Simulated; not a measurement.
# Property card for RbAu

RbAu:
```yaml
crystal:
  lattice:
    - [4.09622, 0.00000, 0.00000]
    - [0.00000, 4.09622, 0.00000]
    - [0.00000, 0.00000, 4.09622]
  atoms:
    - { symbol: Rb, position: [0.50000, 0.50000, 0.50000] }
    - { symbol: Au, position: [0.00000, 0.00000, 0.00000] }
```

Space group Pm-3m (No. 221), CsCl type; conventional cell a = 4.096 Å, b = 4.096 Å, c = 4.096 Å, α = 90.00°, β = 90.00°, γ = 90.00°.

Method: the unnamed program at the r²SCAN level (PAW). Geometry: relaxed at this level of theory. Other levels are named where they apply.

**Cell and energy**

| Quantity | Result |
|---|---|
| Volume per atom | 34.37 Å³ |
| Density | 6.82 g/cm³ |
| Formation energy from the elements (no fitted shifts) | -0.30 eV/atom |

**Electronic structure**

| Quantity | Result |
|---|---|
| Band gap | 0.53 eV (indirect) |
| Valence-band maximum | at R |
| Conduction-band minimum | at X (3 equivalent valleys) |
| Smallest direct gap on the standard path | 1.91 eV |
| Electron effective mass | 0.13, 0.50, 0.50 mₑ (principal values) |
| Electron effective mass with spin–orbit coupling | 0.13, 0.50, 0.50 mₑ (principal values) |
| Weight of the conduction-edge state by species (Voronoi cells) | Au 55 %, Rb 45 % |
| Hole effective mass | 0.18 mₑ (isotropic) |
| Hole effective mass with spin–orbit coupling | 0.18 mₑ (isotropic) |
| Weight of the valence-edge state by species (Voronoi cells) | Au 94 %, Rb 6 % |
| HSE06 gap on the r²SCAN cell | 0.30 eV |
| Gap with spin–orbit coupling | 0.49 eV |

**Mechanics**

| Item | Value |
|---|---|
| Bulk modulus (Birch–Murnaghan fit) | 16.0 GPa |
| Pressure derivative B′ | 5.0 |

**Charges**

| Quantity | Value |
|---|---|
| Bader charges | Rb +0.78, Au -0.78 e |

Measured values beside these (the calculation is for a static lattice, so differences also hold thermal and zero-point effects unless the basis says static lattice):

| quantity | measured | r²SCAN | basis and source |
|---|---|---|---|
| gap (eV) | 2.50 | 0.53 (0.49 with spin–orbit coupling); HSE06 0.30 | room temperature; as given in M. J. van Setten, M. Giantomassi, X. Gonze et al., Physical review. B. (2017), arXiv:1709.07349 |

The first step of the workflow began from a Materials Project structure, measured or hypothetical; the Crystallography Open Database files this formula in space group No. 221, but the cells were not matched. Its standing as an ambient phase is unchecked. The r²SCAN relaxation kept the symmetry of its start; its stability against distortions is not shown here. The references are the lowest solids computed at this level, not always the standard phases. Scalar-relativistic: spin–orbit coupling is off unless named, which matters more the heavier the elements.

Potentials: the later of the program's two PAW sets.
